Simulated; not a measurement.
System: chalcopyrite ZnGeP2. Method: r²SCAN+rVV10 (plane waves, PAW).

Settings: plane-wave cutoff 560 eV, 10×10×10 k mesh, Fermi–Dirac smearing 0.01 eV, scalar-relativistic PAW data made under PBE.

Properties against volume (c/a stays at 1.971):

Shape and atoms are relaxed at each volume.

```csv
V (Å³/atom),P (GPa),direct gap at Γ (eV),smallest gap on the k mesh (eV)
18.923,3.89,1.467,1.342
19.317,1.84,1.513,1.374
19.711,0.00,1.555,1.403
20.105,-1.65,1.599,1.429
20.500,-3.12,1.618,1.450
```

The fundamental gap (1.38 eV at the equilibrium volume, with added k points) lies elsewhere than Γ–Γ.

Measured, for comparison: band gap 2.05 eV (temperature not stated, no zero-point or thermal correction, pseudodirect, sources range from 1.80 to 2.20; as tabulated in Rashkeev et al. (1999), arXiv:cond-mat/9809378).

Spin–orbit coupling is not included.
